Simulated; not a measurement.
**AlBH (quartet): correlated methods under varied settings at angle Al2–B1–H3 = 180.0°**

What do other methods and options give for AlBH (quartet) at this geometry, and how long do they take?

The runs use an electronic-structure code, Gaussian basis; the settings change from run to run.

11 further runs of the same task are left out: 1 for a mislabelled method, 6 that didn't finish, 4 set aside as unsound or not needed.

**1. The geometry**

The geometry derives from a PBE0/def2-TZVP stationary point (not a proven minimum). One angle is set to the value named; bond lengths are kept.

3 atoms, charge 0, spin multiplicity 4.

Atoms are counted from 1 here; the program's logs count them from 0.

Bond lengths: B1–Al2 1.941 Å, B1–H3 1.185 Å. Angles: Al2–B1–H3 180.0°.

**2. CCSD on UHF/def2-mTZVP**

The input, in.yaml:

```yaml
crystal:
  periodic: [false, false, false]
  atoms:
    - {symbol: B, position_ang: [0.000000, 0.000000, 0.251900]}
    - {symbol: Al, position_ang: [0.000000, 0.000000, -1.688900]}
    - {symbol: H, position_ang: [0.000000, 0.000000, 1.437000]}
basis:
  gaussian: {orbitals: def2-mTZVP}
magnetization: {spin_polarized: true, initial_magnetization: 3}
correlation: {method: ccsd, electrons: outside_noble_gas}
```

Started as:

```bash
$ dft run in.yaml --threads 1 --pin off --events-out ev --progress --plain --max-ram 2393MiB
```

What it wrote, cut to the lines that bear on the results:

```text
Functional definition: HF
  name "HF"
  cite "Fock, Z. Phys. 61, 126 (1930) doi:10.1007/BF01340294"
  parent pbe
[...]
402 factors; integrals over basis functions are off by at most 1.3e-3 eV
[...]
mean field -7267.25977078 eV, -267.0668706505 hartree, gradient 2.9e-6 eV, S^2 3.759399; 4 other end points of the search recorded, 0 dependent functions left out
determinant -7267.25977078 eV, -267.0668706505 hartree, with singles and doubles -7270.31183020 eV, -267.1790317655 hartree
determinant -7265.14335354 eV, -266.9890937517 hartree, with singles and doubles -7267.63413045 eV, -267.0806281148 hartree
determinant -7263.83977243 eV, -266.9411880295 hartree, with singles and doubles -7267.24318722 eV, -267.0662612160 hartree
6 core orbitals not correlated: weight in the atoms' cores, before any rotation towards them, 1.000 or more for the frozen orbitals, at most 0.000 for the correlated occupied ones
reference -7267.25977078 eV, -267.0668706505 hartree; 5, 2 occupied and 33, 36 virtual orbitals, 402 factors
second order -2.47939028 eV of doubles, -0.00000000 eV of singles
cycle   1  -3.04387554 eV  change   -1.2e-1 eV  update   1.8e-2
[...]
cycle  10  -3.06393987 eV  change    1.5e-6 eV  update   2.5e-6
Total energy: -7270.32371064 eV, -267.1794683638 hartree
```

It took 0.87 s on 1 thread of Intel Xeon Platinum 8488C, shared host.

From the report: ⟨S²⟩ of the determinant 3.759 (pure quartet: 3.75); correlation -3.0639 eV; T1 0.028; largest double amplitude 0.09.

**3. CISD/6-31G**

The input, in.yaml:

```yaml
crystal:
  periodic: [false, false, false]
  atoms:
    - {symbol: B, position_ang: [0.000000, 0.000000, 0.251900]}
    - {symbol: Al, position_ang: [0.000000, 0.000000, -1.688900]}
    - {symbol: H, position_ang: [0.000000, 0.000000, 1.437000]}
basis:
  gaussian: {orbitals: 6-31G}
magnetization: {spin_polarized: false, initial_magnetization: 3}
correlation: {active_space: {ras: {orbitals: [2, 3, 13], electrons: 7, max_holes: 2, max_particles: 2}, fixed_orbitals: true}}
accuracy: high
output: {forces: true}
```

Launched as before.

What it wrote, cut to the lines that bear on the results:

```text
Functional definition: HF
  name "HF"
  cite "Fock, Z. Phys. 61, 126 (1930) doi:10.1007/BF01340294"
  parent pbe
[...]
519 factors; integrals over basis functions are off by at most 3.3e-9 eV
[...]
mean field -7266.24113048 eV, -267.0294363100 hartree, gradient 1.6e-8 eV, S^2 3.750000; 2 other end points of the search recorded, 0 dependent functions left out
reference -7266.24113048 eV, -267.0294363100 hartree; 11, 8 occupied and 13, 16 virtual orbitals, 519 factors
state -7268.50129810 eV, -267.1124959380 hartree
[...]
Total energy: -7268.50129810 eV, -267.1124959380 hartree
Atom 0 at     0.000000     0.000000     0.251900 Å, force     0.000000    -0.000000     0.560879 eV/Å
Atom 1 at     0.000000     0.000000    -1.688900 Å, force    -0.000000     0.000000    -0.790698 eV/Å
Atom 2 at     0.000000     0.000000     1.437000 Å, force    -0.000000     0.000000     0.229819 eV/Å
Dipole moment:     0.000000    -0.000000    -0.281485 e Å
```

It took 0.93 s on 1 thread of Intel Xeon Platinum 8488C, shared host.

From the report: 2,664 determinants.

**4. CCSD(T) on ROHF/6-31G**

Changes to in.yaml since step 3:

```diff
@@ -9,4 +9,2 @@
 magnetization: {spin_polarized: false, initial_magnetization: 3}
-correlation: {active_space: {ras: {orbitals: [2, 3, 13], electrons: 7, max_holes: 2, max_particles: 2}, fixed_orbitals: true}}
-accuracy: high
-output: {forces: true}
+correlation: {method: ccsd_t, electrons: valence}
```

The command is unchanged.

What it wrote, cut to the lines that bear on the results:

```text
Functional definition: HF
  name "HF"
  cite "Fock, Z. Phys. 61, 126 (1930) doi:10.1007/BF01340294"
  parent pbe
[...]
296 factors; integrals over basis functions are off by at most 2.5e-4 eV
[...]
mean field -7266.24106555 eV, -267.0294339237 hartree, gradient 1.0e-6 eV, S^2 3.750000; 3 other end points of the search recorded, 0 dependent functions left out
[...]
determinant -7266.24106555 eV, -267.0294339237 hartree, with singles and doubles -7268.56515763 eV, -267.1148427326 hartree
determinant -7263.91209935 eV, -266.9438459945 hartree, with singles and doubles -7265.63498000 eV, -267.0071606908 hartree
6 core orbitals not correlated: weight in the atoms' cores, before any rotation towards them, 1.000 or more for the frozen orbitals, at most 0.000 for the correlated occupied ones
reference -7266.24106555 eV, -267.0294339237 hartree; 5, 2 occupied and 13, 16 virtual orbitals, 296 factors
second order -1.72678775 eV of doubles, -0.02961376 eV of singles
cycle   1  -2.32408269 eV  change    9.4e-6 eV  update   4.6e-4
[...]
cycle   7  -2.32409063 eV  change   -5.6e-6 eV  update   1.9e-6
perturbative correction -0.07069372 eV, -0.0025979464 hartree
Total energy: -7268.63584990 eV, -267.1174406255 hartree
```

Wall time 0.42 s (1 thread of Intel Xeon Platinum 8488C, shared host).

From the report: correlation -2.3948 eV; T1 0.035; largest double amplitude 0.11.

**5. CCSD(T) on UHF/6-31G**

Changes to in.yaml since step 4:

```diff
@@ -8,3 +8,4 @@
   gaussian: {orbitals: 6-31G}
-magnetization: {spin_polarized: false, initial_magnetization: 3}
+magnetization: {spin_polarized: true, initial_magnetization: 3}
 correlation: {method: ccsd_t, electrons: valence}
+output: {forces: true}
```

Same command.

What it wrote, cut to the lines that bear on the results:

```text
Functional definition: HF
  name "HF"
  cite "Fock, Z. Phys. 61, 126 (1930) doi:10.1007/BF01340294"
  parent pbe
[...]
296 factors; integrals over basis functions are off by at most 2.5e-4 eV
[...]
mean field -7266.30078736 eV, -267.0316286599 hartree, gradient 3.2e-6 eV, S^2 3.759314; 3 other end points of the search recorded, 0 dependent functions left out
determinant -7266.30078736 eV, -267.0316286599 hartree, with singles and doubles -7268.56823572 eV, -267.1149558501 hartree
determinant -7263.99070163 eV, -266.9467345751 hartree, with singles and doubles -7265.63686489 eV, -267.0072299591 hartree
6 core orbitals not correlated: weight in the atoms' cores, before any rotation towards them, 1.000 or more for the frozen orbitals, at most 0.000 for the correlated occupied ones
reference -7266.30078736 eV, -267.0316286599 hartree; 5, 2 occupied and 13, 16 virtual orbitals, 296 factors
second order -1.72066185 eV of doubles, -0.00000000 eV of singles
cycle   1  -2.26733670 eV  change    1.1e-4 eV  update   6.5e-4
[...]
cycle   9  -2.26734072 eV  change    3.8e-7 eV  update   1.9e-7
perturbative correction -0.06889700 eV, -0.0025319182 hartree
[...]
Total energy: -7268.63702509 eV, -267.1174838129 hartree
Atom 0 at     0.000000     0.000000     0.251900 Å, force     0.000000     0.000000     0.626645 eV/Å
Atom 1 at     0.000000     0.000000    -1.688900 Å, force     0.000000     0.000000    -0.941219 eV/Å
Atom 2 at     0.000000     0.000000     1.437000 Å, force    -0.000000    -0.000000     0.314574 eV/Å
Dipole moment:    -0.000000    -0.000000    -0.273024 e Å
```

Run time: 0.54 s. Hardware: 1 thread of Intel Xeon Platinum 8488C, shared host.

From the report: ⟨S²⟩ of the determinant 3.759 (pure quartet: 3.75); correlation -2.3362 eV; T1 0.025; largest double amplitude 0.11.

**6. CASCI(5,5)/6-31G**

Changes to in.yaml since step 5:

```diff
@@ -8,4 +8,6 @@
   gaussian: {orbitals: 6-31G}
-magnetization: {spin_polarized: true, initial_magnetization: 3}
-correlation: {method: ccsd_t, electrons: valence}
+magnetization: {spin_polarized: false, initial_magnetization: 3}
+correlation: {active_space: {window: {electrons: 5, orbitals: 5}, fixed_orbitals: true}}
+accuracy: high
+scf: {lower_state_search: light}
 output: {forces: true}
```

The command is unchanged.

What it wrote, cut to the lines that bear on the results:

```text
Functional definition: HF
  name "HF"
  cite "Fock, Z. Phys. 61, 126 (1930) doi:10.1007/BF01340294"
  parent pbe
[...]
519 factors; integrals over basis functions are off by at most 3.3e-9 eV
[...]
mean field -7266.24113048 eV, -267.0294363100 hartree, gradient 1.6e-8 eV, S^2 3.750000; 2 other end points of the search recorded, 0 dependent functions left out
reference -7266.24113048 eV, -267.0294363100 hartree; 11, 8 occupied and 13, 16 virtual orbitals, 519 factors
state -7266.35483115 eV, -267.0336147327 hartree
[...]
WARN: the results are in doubt because the space or a class takes a part of the degenerate orbitals at 3.0850 eV
Total energy: -7266.35483115 eV, -267.0336147327 hartree
Atom 0 at     0.000000     0.000000     0.251900 Å, force     0.000000    -0.000000     0.750326 eV/Å
Atom 1 at     0.000000     0.000000    -1.688900 Å, force    -0.000000     0.000000    -0.340986 eV/Å
Atom 2 at     0.000000     0.000000     1.437000 Å, force    -0.000000     0.000000    -0.409340 eV/Å
Dipole moment:     0.000000     0.000000    -0.252618 e Å
In doubt: the space or a class takes a part of the degenerate orbitals at 3.0850 eV
```

Run time: 0.45 s. Hardware: 1 thread of Intel Xeon Platinum 8488C, shared host.

From the report: 8 determinants; active occupations 1.99, 1.01, 1.00, 0.99, 0.01. Mind the lines of doubt at the end of the log.

**7. CCSD/6-31G**

Changes to in.yaml since step 6:

```diff
@@ -9,5 +9,4 @@
 magnetization: {spin_polarized: false, initial_magnetization: 3}
-correlation: {active_space: {window: {electrons: 5, orbitals: 5}, fixed_orbitals: true}}
-accuracy: high
-scf: {lower_state_search: light}
-output: {forces: true}
+hamiltonian: {xc: {name: PBE0}}
+correlation: {method: ccsd, electrons: all}
+scf: {lower_state_search: off}
```

Launched as before.

What it wrote, cut to the lines that bear on the results:

```text
Functional definition: PBE0
  name "PBE0"
  cite "Adamo & Barone, J. Chem. Phys. 110, 6158 (1999) doi:10.1063/1.478522"
  cite "Perdew, Burke & Ernzerhof, Phys. Rev. Lett. 77, 3865 (1996) doi:10.1103/PhysRevLett.77.3865"
  parent pbe
[...]
296 factors; integrals over basis functions are off by at most 2.5e-4 eV
[...]
mean field -7280.40478869 eV, -267.5499411486 hartree, gradient 4.7e-6 eV, S^2 3.750000; 0 other end points of the search recorded, 0 dependent functions left out
reference -7266.05810107 eV, -267.0227101031 hartree; 11, 8 occupied and 13, 16 virtual orbitals, 296 factors
second order -2.01908561 eV of doubles, -0.16273616 eV of singles
cycle   1  -2.46253543 eV  change   -2.8e-1 eV  update   5.5e-2
[...]
cycle   9  -2.61946754 eV  change    1.0e-5 eV  update   2.0e-5
Total energy: -7268.67756861 eV, -267.1189737596 hartree
Checks for a lower state left out: stability, starts, cluster_reference, orbital_swaps, neighbouring_geometries, increment
```

Run time: 0.54 s. Hardware: 1 thread of Intel Xeon Platinum 8488C, shared host.

From the report: correlation -2.6195 eV; T1 0.012; largest double amplitude 0.10. The orbitals are Kohn-Sham ones, so correlation energy and T1 don't compare with those on Hartree-Fock orbitals.

**8. NEVPT2(5,5)/6-31G**

Changes to in.yaml since step 7:

```diff
@@ -9,4 +9,2 @@
 magnetization: {spin_polarized: false, initial_magnetization: 3}
-hamiltonian: {xc: {name: PBE0}}
-correlation: {method: ccsd, electrons: all}
-scf: {lower_state_search: off}
+correlation: {method: sc_nevpt2, electrons: all, active_space: {window: {electrons: 5, orbitals: 5}}}
```

Launched as before.

What it wrote, cut to the lines that bear on the results:

```text
Functional definition: HF
  name "HF"
  cite "Fock, Z. Phys. 61, 126 (1930) doi:10.1007/BF01340294"
  parent pbe
[...]
296 factors; integrals over basis functions are off by at most 2.5e-4 eV
[...]
mean field -7266.24106555 eV, -267.0294339237 hartree, gradient 1.0e-6 eV, S^2 3.750000; 2 other end points of the search recorded, 0 dependent functions left out
reference -7266.24106555 eV, -267.0294339237 hartree; 11, 8 occupied and 13, 16 virtual orbitals, 296 factors
state -7266.64211797 eV, -267.0441723283 hartree
state -7266.64211797 eV, -267.0441723283 hartree; corrected -7268.10347043 eV, -267.0978760407 hartree
state -7266.52581489 eV, -267.0398982690 hartree
state -7266.52581489 eV, -267.0398982690 hartree; corrected -7268.15907115 eV, -267.0999193296 hartree
state -7266.52581489 eV, -267.0398982690 hartree; corrected -7268.15907115 eV, -267.0999193296 hartree
WARN: the results are in doubt because another end's mean lies 0.116 eV lower, and its corrected mean 0.056 eV higher
Total energy: -7268.15907115 eV, -267.0999193296 hartree
In doubt: another end's mean lies 0.116 eV lower, and its corrected mean 0.056 eV higher
```

Wall time 0.6 s (1 thread of Intel Xeon Platinum 8488C, shared host).

From the report: 25 determinants; active occupations 1.98, 1.01, 1.00, 0.99, 0.02. Mind the lines of doubt at the end of the log.

**9. MRCISD+Q(relaxed)(5,4)/6-31G**

Changes to in.yaml since step 8:

```diff
@@ -9,2 +9,2 @@
 magnetization: {spin_polarized: false, initial_magnetization: 3}
-correlation: {method: sc_nevpt2, electrons: all, active_space: {window: {electrons: 5, orbitals: 5}}}
+correlation: {method: fic_mrcisd_q_relaxed, electrons: all, active_space: {window: {electrons: 5, orbitals: 4}}}
```

The command is unchanged.

What it wrote, cut to the lines that bear on the results:

```text
Functional definition: HF
  name "HF"
  cite "Fock, Z. Phys. 61, 126 (1930) doi:10.1007/BF01340294"
  parent pbe
[...]
296 factors; integrals over basis functions are off by at most 2.5e-4 eV
[...]
mean field -7266.24106555 eV, -267.0294339237 hartree, gradient 1.0e-6 eV, S^2 3.750000; 2 other end points of the search recorded, 0 dependent functions left out
reference -7266.24106555 eV, -267.0294339237 hartree; 11, 8 occupied and 13, 16 virtual orbitals, 296 factors
state -7266.24106555 eV, -267.0294339237 hartree
contracted CI cycle   1: correlation 0.00000000 eV, 0.0000000000 hartree, residual 1.06e1 eV
contracted CI cycle   2: correlation -2.16951514 eV, -0.0797282108 hartree, residual 2.37e0 eV
contracted CI cycle   3: correlation -2.30441019 eV, -0.0846855124 hartree, residual 8.26e-1 eV
contracted CI cycle   4: correlation -2.32506835 eV, -0.0854446857 hartree, residual 3.84e-1 eV
contracted CI cycle   5: correlation -2.32949934 eV, -0.0856075217 hartree, residual 1.70e-1 eV
contracted CI cycle   6: correlation -2.33030382 eV, -0.0856370858 hartree, residual 6.05e-2 eV
contracted CI cycle   7: correlation -2.33039301 eV, -0.0856403635 hartree, residual 1.97e-2 eV
contracted CI cycle   8: correlation -2.33040296 eV, -0.0856407292 hartree, residual 6.84e-3 eV
contracted CI cycle   9: correlation -2.33040408 eV, -0.0856407702 hartree, residual 2.46e-3 eV
contracted CI cycle  10: correlation -2.33040422 eV, -0.0856407756 hartree, residual 8.84e-4 eV
state -7266.24106555 eV, -267.0294339237 hartree; corrected -7268.76414484 eV, -267.1221553774 hartree
WARN: 1 active orbitals are nearly empty or full. The corrections depend on them more than the energy does, and are more stable in an active space without them
Total energy: -7268.76414484 eV, -267.1221553774 hartree
```

It took 0.75 s on 1 thread of Intel Xeon Platinum 8488C, shared host.

From the report: 2 determinants; active occupations 2.00, 1.00, 1.00, 1.00. The report marks this result as in doubt.

**10. MRCISD+Q(3,5)/cc-pVDZ**

The input, in.yaml:

```yaml
crystal:
  periodic: [false, false, false]
  atoms:
    - {symbol: B, position_ang: [0.000000, 0.000000, 0.251900]}
    - {symbol: Al, position_ang: [0.000000, 0.000000, -1.688900]}
    - {symbol: H, position_ang: [0.000000, 0.000000, 1.437000]}
basis:
  gaussian: {orbitals: cc-pVDZ}
magnetization: {spin_polarized: false, initial_magnetization: 3}
correlation: {method: fic_mrcisd_q, electrons: outside_noble_gas, active_space: {window: {electrons: 3, orbitals: 5}}}
scf: {lower_state_search: full}
```

Same command.

What it wrote, cut to the lines that bear on the results:

```text
Functional definition: HF
  name "HF"
  cite "Fock, Z. Phys. 61, 126 (1930) doi:10.1007/BF01340294"
  parent pbe
[...]
359 factors; integrals over basis functions are off by at most 9.5e-4 eV
[...]
mean field -7267.15094906 eV, -267.0628715261 hartree, gradient 3.2e-6 eV, S^2 3.750000; 9 other end points of the search recorded, 0 dependent functions left out
reference -7267.15094906 eV, -267.0628715261 hartree; 11, 8 occupied and 26, 29 virtual orbitals, 359 factors
state -7267.43211622 eV, -267.0732042286 hartree
contracted CI cycle   1: correlation 0.00000000 eV, 0.0000000000 hartree, residual 1.20e1 eV
contracted CI cycle   2: correlation -2.97343198 eV, -0.1092716098 hartree, residual 2.02e0 eV
contracted CI cycle   3: correlation -3.08325242 eV, -0.1133074366 hartree, residual 6.10e-1 eV
contracted CI cycle   4: correlation -3.09550821 eV, -0.1137578284 hartree, residual 2.37e-1 eV
contracted CI cycle   5: correlation -3.09755617 eV, -0.1138330895 hartree, residual 1.06e-1 eV
contracted CI cycle   6: correlation -3.09791041 eV, -0.1138461077 hartree, residual 4.49e-2 eV
contracted CI cycle   7: correlation -3.09796764 eV, -0.1138482107 hartree, residual 1.46e-2 eV
contracted CI cycle   8: correlation -3.09797317 eV, -0.1138484141 hartree, residual 4.47e-3 eV
contracted CI cycle   9: correlation -3.09797367 eV, -0.1138484326 hartree, residual 1.37e-3 eV
contracted CI cycle  10: correlation -3.09797372 eV, -0.1138484343 hartree, residual 4.39e-4 eV
state -7267.43211622 eV, -267.0732042286 hartree; corrected -7270.81986815 eV, -267.1977018159 hartree
Total energy: -7270.81986815 eV, -267.1977018159 hartree
```

It took 1.2 s on 1 thread of Intel Xeon Platinum 8488C, shared host.

From the report: 4 determinants; active occupations 1.00, 0.97, 0.97, 0.03, 0.03.

**11. All runs side by side**

Where basis and cores are those of an earlier FCI/6-31G run (-7268.6679 eV), and the state is the same kind, the miss against it is given. † marks a result that the program doubts.

| level | correlated | functions | energy (eV) | from FCI (meV) | time |
| --- | --- | --- | --- | --- | --- |
| CCSD on UHF/def2-mTZVP | outside noble gas | 44 | -7270.3237 |  | 0.87 s |
| CISD/6-31G | outside noble gas | 24 | -7268.5013 | 166.6 | 0.93 s |
| CCSD(T) on ROHF/6-31G | valence | 24 | -7268.6358 | 32.1 | 0.42 s |
| CCSD(T) on UHF/6-31G | valence | 24 | -7268.6370 | 30.9 | 0.54 s |
| CASCI(5,5)/6-31G † |  | 24 | -7266.3548 | 2313.1 | 0.45 s |
| CCSD/6-31G (on PBE0 orbitals) | all | 24 | -7268.6776 |  | 0.54 s |
| NEVPT2(5,5)/6-31G † | all | 24 | -7268.1591 |  | 0.6 s |
| MRCISD+Q(relaxed)(5,4)/6-31G † | all | 24 | -7268.7641 |  | 0.75 s |
| MRCISD+Q(3,5)/cc-pVDZ | outside noble gas | 37 | -7270.8199 |  | 1.2 s |

**12. Results**

| quantity | value |
| --- | --- |
| runs | 9 |
| quickest | CCSD(T) on ROHF/6-31G, 0.42 s |
| slowest | MRCISD+Q(3,5)/cc-pVDZ, 1.2 s |

**Reading.** Total energies in different bases, with other cores or another treatment of relativity can't be set against each other. MRCISD+Q(3,5)/cc-pVDZ took 3 times as long as CCSD(T) on ROHF/6-31G; the jobs differ in more than the method. Among the correlated runs with a miss given, it spans +31 to +167 meV. Hartree-Fock, CASSCF and CASCI lack dynamic correlation by design.
